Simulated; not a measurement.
# AlBH3+ (singlet): one geometry, many settings

What do other methods and options give for AlBH3+ (singlet) at this geometry, and how long do they take?

Program: an electronic-structure code, Gaussian basis. Level of theory: the settings change from run to run. These are calculated values, not measurements.

28 further runs of the same task are left out: 6 for a known fault of the program, 7 that didn't finish, 15 set aside as unsound or not needed.

## 1. The system

The geometry is a PBE0/def2-TZVP stationary point (not a proven minimum) of the parent state, kept for this charge and spin.

5 atoms, charge 1, spin multiplicity 1.

Atoms are counted from 1 here; the program's logs count them from 0.

Bond lengths: B1–Al2 1.995 Å, B1–H3 1.197 Å, B1–H4 1.197 Å, Al2–H5 1.587 Å. Angles: Al2–B1–H3 119.3°, Al2–B1–H4 119.3°, H3–B1–H4 121.4°, B1–Al2–H5 180.0°.

## 2. HF/6-31++G**

Contents of in.yaml:

```yaml
crystal:
  periodic: [false, false, false]
  atoms:
    - {symbol: B, position_ang: [0.000000, 0.000000, 1.378062]}
    - {symbol: Al, position_ang: [0.000000, 0.000000, -0.616560]}
    - {symbol: H, position_ang: [0.000000, 1.043975, 1.963476]}
    - {symbol: H, position_ang: [0.000000, -1.043975, 1.963476]}
    - {symbol: H, position_ang: [0.000000, 0.000000, -2.203146]}
basis:
  gaussian: {orbitals: "6-31++G**", fitting: {mean_field: def2-universal-jkfit}}
total_charge: 1
magnetization: {spin_polarized: false}
hamiltonian: {xc: hf}
output: {forces: true, orbitals: {seedname: orbitals}}
```

The run is started by

```
> dft run in.yaml --threads 1 --pin off --events-out ev --progress --plain --max-ram 2393MiB
```

The log of the run:

```text
Functional definition: HF
  name "HF"
  cite "Fock, Z. Phys. 61, 126 (1930) doi:10.1007/BF01340294"
  parent pbe
  exchange = exact_x
  correlation = 0
257 factors; integrals over basis functions are off by at most 3.6e-1 eV
mean field evaluation 1: about -7291.7896 eV, gradient 1.8e1 eV
mean field evaluation 2: about -7292.9931 eV, gradient 3.9e0 eV
mean field evaluation 4: about -7293.0741 eV, gradient 1.2e-1 eV
mean field -7293.07422073 eV, -268.0155341888 hartree, gradient 7.4e-5 eV, S^2 0.000000; 0 other end points of the search recorded, 0 dependent functions left out
the calculation of the forces begins
reference -7293.07422073 eV, -268.0155341888 hartree; 10, 10 occupied and 50, 50 virtual orbitals, 257 factors
Total energy: -7293.07422073 eV, -268.0155341888 hartree
Atom 0 at     0.000000     0.000000     1.378062 Å, force     0.000000     0.000000     2.610070 eV/Å
Atom 1 at     0.000000     0.000000    -0.616560 Å, force     0.000000    -0.000000    -2.883679 eV/Å
Atom 2 at     0.000000     1.043975     1.963476 Å, force    -0.000000    -0.378319    -0.145013 eV/Å
Atom 3 at     0.000000    -1.043975     1.963476 Å, force    -0.000000     0.378319    -0.145013 eV/Å
Atom 4 at     0.000000     0.000000    -2.203146 Å, force    -0.000000    -0.000000     0.563635 eV/Å
Dipole moment:     0.000000    -0.000000    -0.269351 e Å
```

Wall time 0.33 s (1 thread of Arm Neoverse N1, shared host).

## 3. CCSDT(Q) on UHF/6-31G

in.yaml, as its differences from that of step 2:

```diff
@@ -9,6 +9,5 @@
 basis:
-  gaussian: {orbitals: "6-31++G**", fitting: {mean_field: def2-universal-jkfit}}
+  gaussian: {orbitals: 6-31G}
 total_charge: 1
-magnetization: {spin_polarized: false}
-hamiltonian: {xc: hf}
-output: {forces: true, orbitals: {seedname: orbitals}}
+magnetization: {spin_polarized: true, initial_magnetization: 0}
+correlation: {method: ccsdt_q, electrons: outside_noble_gas, diis_vectors: 1}
```

Same command.

The log of the run, shortened:

```text
Functional definition: HF
  name "HF"
  cite "Fock, Z. Phys. 61, 126 (1930) doi:10.1007/BF01340294"
  parent pbe
[...]
606 factors; integrals over basis functions are off by at most 1.7e-7 eV
[...]
mean field -7292.36595077 eV, -267.9895057477 hartree, gradient 1.3e-6 eV, S^2 0.000000; 0 other end points of the search recorded, 0 dependent functions left out
6 core orbitals not correlated: weight in the atoms' cores, before any rotation towards them, 1.000 or more for the frozen orbitals, at most 0.000 for the correlated occupied ones
reference -7292.36595077 eV, -267.9895057477 hartree; 4, 4 occupied and 18, 18 virtual orbitals, 606 factors
second order -2.01416244 eV of doubles, -0.00000000 eV of singles
cycle   1  -2.46891858 eV  change   -4.5e-1 eV  update   5.8e-2
[...]
cycle  23  -2.74740081 eV  change   -2.8e-7 eV  update   3.8e-7
perturbative correction -0.00178290 eV, -0.0000655202 hartree
Total energy: -7295.11513448 eV, -268.0905363855 hartree
```

Wall time 6.5 s (1 thread of Arm Neoverse N1, shared host).

From the report: ⟨S²⟩ of the determinant 0.000 (pure singlet: 0.00); correlation -2.7492 eV; T1 0.011; largest double amplitude 0.06.

## 4. MRCISD+Q(8,7)/STO-3G

in.yaml, as its differences from that of step 3:

```diff
@@ -9,5 +9,4 @@
 basis:
-  gaussian: {orbitals: 6-31G}
+  gaussian: {orbitals: STO-3G}
 total_charge: 1
-magnetization: {spin_polarized: true, initial_magnetization: 0}
-correlation: {method: ccsdt_q, electrons: outside_noble_gas, diis_vectors: 1}
+correlation: {method: fic_mrcisd_q, electrons: outside_noble_gas, active_space: {window: {electrons: 8, orbitals: 7}}}
```

Same command.

The log of the run, shortened:

```text
Functional definition: HF
  name "HF"
  cite "Fock, Z. Phys. 61, 126 (1930) doi:10.1007/BF01340294"
  parent pbe
[...]
194 factors; integrals over basis functions are off by at most 1.4e-4 eV
[...]
mean field -7208.77459342 eV, -264.9175800254 hartree, gradient 9.4e-6 eV, S^2 0.000000; 0 other end points of the search recorded, 0 dependent functions left out
reference -7208.77459342 eV, -264.9175800254 hartree; 10, 10 occupied and 7, 7 virtual orbitals, 194 factors
state -7210.23735579 eV, -264.9713355507 hartree
contracted CI cycle   1: correlation 0.00000000 eV, 0.0000000000 hartree, residual 5.29e0 eV
contracted CI cycle   2: correlation -0.73099760 eV, -0.0268636663 hartree, residual 1.49e0 eV
contracted CI cycle   3: correlation -0.78494345 eV, -0.0288461398 hartree, residual 3.22e-1 eV
contracted CI cycle   4: correlation -0.78752377 eV, -0.0289409646 hartree, residual 1.06e-1 eV
[...]
contracted CI cycle   5: correlation -1.22102593 eV, -0.0448718753 hartree, residual 3.64e-2 eV
contracted CI cycle   6: correlation -1.22106092 eV, -0.0448731610 hartree, residual 1.19e-2 eV
contracted CI cycle   7: correlation -1.22106482 eV, -0.0448733045 hartree, residual 5.40e-3 eV
contracted CI cycle   8: correlation -1.22106554 eV, -0.0448733308 hartree, residual 1.91e-3 eV
contracted CI cycle   9: correlation -1.22106562 eV, -0.0448733339 hartree, residual 5.52e-4 eV
state -7209.80158545 eV, -264.9553212862 hartree; corrected -7211.06029156 eV, -265.0015778826 hartree
state -7209.80158545 eV, -264.9553212862 hartree; corrected -7211.06029156 eV, -265.0015778826 hartree
the orbitals are reached from a further start. From the first start the search ends at -7210.23733008 eV, -264.9713346062 hartree
WARN: the results are in doubt because another end's mean lies 0.436 eV lower, and its corrected mean 0.016 eV higher
Total energy: -7211.06029156 eV, -265.0015778826 hartree
In doubt: another end's mean lies 0.436 eV lower, and its corrected mean 0.016 eV higher
```

It took 9.5 s on 1 thread of Arm Neoverse N1, shared host.

From the report: 625 determinants; active occupations 2.00, 2.00, 1.98, 1.95, 0.05, 0.01, 0.01. The program marks this result as in doubt; its last lines say why.

## 5. CCSDTQ/STO-3G

in.yaml, as its differences from that of step 4:

```diff
@@ -9,4 +9,6 @@
 basis:
-  gaussian: {orbitals: STO-3G}
+  gaussian: {orbitals: STO-3G, point_charges: [{charge: -0.50, position_ang: [4.721, 0.774, 0.286]}]}
 total_charge: 1
-correlation: {method: fic_mrcisd_q, electrons: outside_noble_gas, active_space: {window: {electrons: 8, orbitals: 7}}}
+magnetization: {spin_polarized: false}
+hamiltonian: {xc: {name: r2SCAN}, pseudopotentials: {relativity: scalar}}
+correlation: {method: ccsdtq, electrons: outside_noble_gas}
```

Same command.

The log of the run, shortened:

```text
Functional definition: r2SCAN
  name "r2SCAN"
  cite "Furness, Kaplan, Ning, Perdew & Sun, J. Phys. Chem. Lett. 11, 8208 (2020) doi:10.1021/acs.jpclett.0c02405"
  cite "Furness, Kaplan, Ning, Perdew & Sun, J. Phys. Chem. Lett. 11, 9248 (2020) doi:10.1021/acs.jpclett.0c03077"
  parent r2scan
[...]
274 factors; integrals over basis functions are off by at most 2.8e-8 eV
[...]
mean field -7235.98482574 eV, -265.9175376192 hartree, gradient 5.4e-6 eV, S^2 0.000000; 0 other end points of the search recorded, 0 dependent functions left out
6 core orbitals not correlated: weight in the atoms' cores, before any rotation towards them, 0.999 or more for the frozen orbitals, at most 0.000 for the correlated occupied ones
reference -7219.35591650 eV, -265.3064364763 hartree; 4, 4 occupied and 7, 7 virtual orbitals, 274 factors
second order -1.60490087 eV of doubles, -0.08060480 eV of singles
cycle   1  -2.12060864 eV  change   -4.4e-1 eV  update   5.6e-2
[...]
cycle  14  -2.39365082 eV  change   -7.4e-7 eV  update   3.4e-7
Total energy: -7221.74956732 eV, -265.3944015215 hartree
Relativity: scalar
```

Wall time 2.8 s (1 thread of Arm Neoverse N1, shared host).

From the report: correlation -2.3937 eV; T1 0.013; largest double amplitude 0.10. The orbitals are Kohn-Sham ones, so correlation energy and T1 don't compare with those on Hartree-Fock orbitals.

## 6. CCSD on UHF/cc-pVDZ

Contents of in.yaml:

```yaml
crystal:
  periodic: [false, false, false]
  atoms:
    - {symbol: B, position_ang: [0.000000, 0.000000, 1.378062]}
    - {symbol: Al, position_ang: [0.000000, 0.000000, -0.616560]}
    - {symbol: H, position_ang: [0.000000, 1.043975, 1.963476]}
    - {symbol: H, position_ang: [0.000000, -1.043975, 1.963476]}
    - {symbol: H, position_ang: [0.000000, 0.000000, -2.203146]}
basis:
  gaussian: {orbitals: cc-pVDZ}
total_charge: 1
magnetization: {spin_polarized: true, initial_magnetization: 0}
correlation: {method: ccsd, electrons: valence}
```

Launched as before.

The log of the run, shortened:

```text
Functional definition: HF
  name "HF"
  cite "Fock, Z. Phys. 61, 126 (1930) doi:10.1007/BF01340294"
  parent pbe
[...]
441 factors; integrals over basis functions are off by at most 9.5e-4 eV
[...]
mean field -7293.40768837 eV, -268.0277888983 hartree, gradient 1.9e-6 eV, S^2 0.000000; 3 other end points of the search recorded, 0 dependent functions left out
determinant -7293.40768837 eV, -268.0277888983 hartree, with singles and doubles -7297.61806202 eV, -268.1825172760 hartree
determinant -7290.04545701 eV, -267.9042291749 hartree, with singles and doubles -7294.32845604 eV, -268.0616264860 hartree
6 core orbitals not correlated: weight in the atoms' cores, before any rotation towards them, 1.000 or more for the frozen orbitals, at most 0.000 for the correlated occupied ones
reference -7293.40768837 eV, -268.0277888983 hartree; 4, 4 occupied and 37, 37 virtual orbitals, 441 factors
second order -3.30514951 eV of doubles, -0.00000000 eV of singles
cycle   1  -4.21027631 eV  change    9.7e-5 eV  update   2.0e-4
[...]
cycle   6  -4.21024645 eV  change   -4.3e-6 eV  update   9.8e-7
Total energy: -7297.61793482 eV, -268.1825126016 hartree
```

Run time: 2.4 s. Hardware: 1 thread of Arm Neoverse N1, shared host.

From the report: ⟨S²⟩ of the determinant 0.000 (pure singlet: 0.00); correlation -4.2102 eV; T1 0.010; largest double amplitude 0.06.

## 7. CCSD/6-31G*

in.yaml, as its differences from that of step 6:

```diff
@@ -9,5 +9,7 @@
 basis:
-  gaussian: {orbitals: cc-pVDZ}
+  gaussian: {orbitals: "6-31G*"}
 total_charge: 1
 magnetization: {spin_polarized: true, initial_magnetization: 0}
-correlation: {method: ccsd, electrons: valence}
+hamiltonian: {xc: {name: r2SCAN}}
+correlation: {method: ccsd, electrons: outside_noble_gas}
+output: {forces: true}
```

Same command.

The log of the run, shortened:

```text
Functional definition: r2SCAN
  name "r2SCAN"
  cite "Furness, Kaplan, Ning, Perdew & Sun, J. Phys. Chem. Lett. 11, 8208 (2020) doi:10.1021/acs.jpclett.0c02405"
  cite "Furness, Kaplan, Ning, Perdew & Sun, J. Phys. Chem. Lett. 11, 9248 (2020) doi:10.1021/acs.jpclett.0c03077"
  parent r2scan
[...]
400 factors; integrals over basis functions are off by at most 1.0e-3 eV
[...]
mean field -7310.34994839 eV, -268.6504054701 hartree, gradient 1.4e-6 eV, S^2 0.000000; 2 other end points of the search recorded, 0 dependent functions left out
6 core orbitals not correlated: weight in the atoms' cores, before any rotation towards them, 1.000 or more for the frozen orbitals, at most 0.000 for the correlated occupied ones
reference -7292.76039812 eV, -268.0040014205 hartree; 4, 4 occupied and 30, 30 virtual orbitals, 400 factors
second order -2.98627380 eV of doubles, -0.11692714 eV of singles
cycle   1  -3.59179260 eV  change   -4.9e-1 eV  update   5.5e-2
[...]
cycle  12  -3.79626409 eV  change   -6.6e-8 eV  update   4.3e-7
[...]
Total energy: -7296.55666221 eV, -268.1435115525 hartree
Atom 0 at     0.000000     0.000000     1.378062 Å, force     0.000000    -0.000000     2.050949 eV/Å
Atom 1 at     0.000000     0.000000    -0.616560 Å, force    -0.000000    -0.000000    -2.249237 eV/Å
Atom 2 at     0.000000     1.043975     1.963476 Å, force    -0.000000    -0.147244    -0.006601 eV/Å
Atom 3 at     0.000000    -1.043975     1.963476 Å, force     0.000000     0.147244    -0.006601 eV/Å
Atom 4 at     0.000000     0.000000    -2.203146 Å, force    -0.000000     0.000000     0.211491 eV/Å
Dipole moment:    -0.000000     0.000000    -0.256729 e Å
```

Wall time 10 s (1 thread of Arm Neoverse N1, shared host).

From the report: ⟨S²⟩ of the determinant 0.000 (pure singlet: 0.00); correlation -3.7963 eV; T1 0.014; largest double amplitude 0.06. The orbitals are Kohn-Sham ones, so correlation energy and T1 don't compare with those on Hartree-Fock orbitals.

## 8. CASSCF(4,5)/cc-pVDZ

in.yaml, as its differences from that of step 7:

```diff
@@ -9,7 +9,4 @@
 basis:
-  gaussian: {orbitals: "6-31G*"}
+  gaussian: {orbitals: cc-pVDZ}
 total_charge: 1
-magnetization: {spin_polarized: true, initial_magnetization: 0}
-hamiltonian: {xc: {name: r2SCAN}}
-correlation: {method: ccsd, electrons: outside_noble_gas}
-output: {forces: true}
+correlation: {active_space: {window: {electrons: 4, orbitals: 5}}}
```

The command is unchanged.

The log of the run, shortened:

```text
Functional definition: HF
  name "HF"
  cite "Fock, Z. Phys. 61, 126 (1930) doi:10.1007/BF01340294"
  parent pbe
[...]
441 factors; integrals over basis functions are off by at most 9.5e-4 eV
[...]
mean field -7293.40768837 eV, -268.0277888983 hartree, gradient 1.8e-6 eV, S^2 0.000000; 0 other end points of the search recorded, 0 dependent functions left out
reference -7293.40768837 eV, -268.0277888983 hartree; 10, 10 occupied and 37, 37 virtual orbitals, 441 factors
state -7294.40324291 eV, -268.0643748527 hartree
[...]
the orbitals are reached from a further start. From the first start the search ends at -7294.38195831 eV, -268.0635926581 hartree
Total energy: -7294.40324291 eV, -268.0643748527 hartree
```

Wall time 6 s (1 thread of Arm Neoverse N1, shared host).

From the report: 100 determinants; active occupations 1.97, 1.95, 0.04, 0.03, 0.01.

## 9. CCSD(T)/def2-SVP

in.yaml, as its differences from that of step 8:

```diff
@@ -9,4 +9,7 @@
 basis:
-  gaussian: {orbitals: cc-pVDZ}
+  gaussian: {orbitals: def2-SVP, point_charges: [{charge: -1.00, position_ang: [4.420, -0.567, 0.478]}]}
 total_charge: 1
-correlation: {active_space: {window: {electrons: 4, orbitals: 5}}}
+magnetization: {spin_polarized: false}
+hamiltonian: {xc: {name: PBE}}
+correlation: {method: ccsd_t, electrons: all}
+output: {forces: true}
```

Same command.

The log of the run, shortened:

```text
Functional definition: PBE
  name "PBE"
  cite "Perdew, Burke & Ernzerhof, Phys. Rev. Lett. 77, 3865 (1996) doi:10.1103/PhysRevLett.77.3865"
  parent pbe
[...]
459 factors; integrals over basis functions are off by at most 1.2e-3 eV
[...]
mean field -7307.57222245 eV, -268.5483259246 hartree, gradient 4.4e-6 eV, S^2 0.000000; 0 other end points of the search recorded, 0 dependent functions left out
reference -7293.61041906 eV, -268.0352391139 hartree; 10, 10 occupied and 37, 37 virtual orbitals, 459 factors
second order -3.79623833 eV of doubles, -0.27737524 eV of singles
cycle   1  -4.60836187 eV  change   -5.4e-1 eV  update   5.4e-2
[...]
cycle  10  -4.82512211 eV  change    2.0e-6 eV  update   3.7e-6
perturbative correction -0.09774997 eV, -0.0035922452 hartree
[...]
Total energy: -7298.53329114 eV, -268.2161513260 hartree
Atom 0 at     0.000000     0.000000     1.378062 Å, force     0.098551    -0.004707     1.782995 eV/Å
Atom 1 at     0.000000     0.000000    -0.616560 Å, force     0.833099    -0.119964    -2.246429 eV/Å
Atom 2 at     0.000000     1.043975     1.963476 Å, force    -0.014662     0.035951     0.078980 eV/Å
Atom 3 at     0.000000    -1.043975     1.963476 Å, force    -0.033862    -0.029277     0.058218 eV/Å
Atom 4 at     0.000000     0.000000    -2.203146 Å, force    -0.120570     0.015641     0.455646 eV/Å
Dipole moment:     0.137647    -0.022215    -0.241721 e Å
```

It took 8 s on 1 thread of Arm Neoverse N1, shared host.

From the report: correlation -4.9229 eV; T1 0.016; largest double amplitude 0.05. The orbitals are Kohn-Sham ones, so correlation energy and T1 don't compare with those on Hartree-Fock orbitals.

## 10. MP2 on RHF/6-31++G**

in.yaml, as its differences from that of step 9:

```diff
@@ -9,7 +9,6 @@
 basis:
-  gaussian: {orbitals: def2-SVP, point_charges: [{charge: -1.00, position_ang: [4.420, -0.567, 0.478]}]}
+  gaussian: {orbitals: "6-31++G**"}
 total_charge: 1
 magnetization: {spin_polarized: false}
-hamiltonian: {xc: {name: PBE}}
-correlation: {method: ccsd_t, electrons: all}
-output: {forces: true}
+correlation: {method: mp2, electrons: outside_noble_gas}
+accuracy: high
```

The command is unchanged.

The log of the run:

```text
Functional definition: HF
  name "HF"
  cite "Fock, Z. Phys. 61, 126 (1930) doi:10.1007/BF01340294"
  parent pbe
  exchange = exact_x
  correlation = 0
1142 factors; integrals over basis functions are off by at most 3.9e-9 eV
mean field evaluation 1: about -7291.7884 eV, gradient 1.8e1 eV
mean field evaluation 2: about -7291.7897 eV, gradient 1.8e1 eV
mean field evaluation 4: about -7293.0669 eV, gradient 1.1e0 eV
mean field evaluation 8: about -7293.0742 eV, gradient 1.6e-4 eV
mean field -7293.07416683 eV, -268.0155322077 hartree, gradient 1.3e-8 eV, S^2 0.000000; 0 other end points of the search recorded, 0 dependent functions left out
6 core orbitals not correlated: weight in the atoms' cores, before any rotation towards them, 1.000 or more for the frozen orbitals, at most 0.000 for the correlated occupied ones
reference -7293.07416683 eV, -268.0155322077 hartree; 4, 4 occupied and 50, 50 virtual orbitals, 1142 factors
second order -3.33101714 eV of doubles, -0.00000000 eV of singles
Total energy: -7296.40518397 eV, -268.1379448299 hartree
```

It took 1.5 s on 1 thread of Arm Neoverse N1, shared host.

## 11. The runs in one table

Where basis and cores are those of an earlier RCCSDT(Q)/cc-pVDZ run (-7297.7215 eV), and the state is the same kind, the miss against it is given. † marks a result that the program doubts.

| level | correlated | functions | energy (eV) | from RCCSDT(Q) (meV) | time |
| --- | --- | --- | --- | --- | --- |
| HF/6-31++G** |  | 60 | -7293.0742 |  | 0.33 s |
| CCSDT(Q) on UHF/6-31G | outside noble gas | 28 | -7295.1151 |  | 6.5 s |
| MRCISD+Q(8,7)/STO-3G † | outside noble gas | 17 | -7211.0603 |  | 9.5 s |
| CCSDTQ/STO-3G (beside a point charge, on r2SCAN orbitals, relativity set) | outside noble gas | 17 | -7221.7496 |  | 2.8 s |
| CCSD on UHF/cc-pVDZ | valence | 47 | -7297.6179 | 103.5 | 2.4 s |
| CCSD/6-31G* (on r2SCAN orbitals) | outside noble gas | 40 | -7296.5567 |  | 10 s |
| CASSCF(4,5)/cc-pVDZ |  | 47 | -7294.4032 | 3318.2 | 6 s |
| CCSD(T)/def2-SVP (beside a point charge, on PBE orbitals) | all | 47 | -7298.5333 |  | 8 s |
| MP2 on RHF/6-31++G** | outside noble gas | 60 | -7296.4052 |  | 1.5 s |

## 12. Outcome

| quantity | value |
| --- | --- |
| runs | 9 |
| quickest | HF/6-31++G**, 0.33 s |
| slowest | CCSD/6-31G* (on r2SCAN orbitals), 10 s |

What this shows: Total energies in different bases, with other cores or another treatment of relativity can't be set against each other. CCSD/6-31G* (on r2SCAN orbitals) took 30 times as long as HF/6-31++G**; the jobs differ in more than the method. Hartree-Fock, CASSCF and CASCI lack dynamic correlation by design.
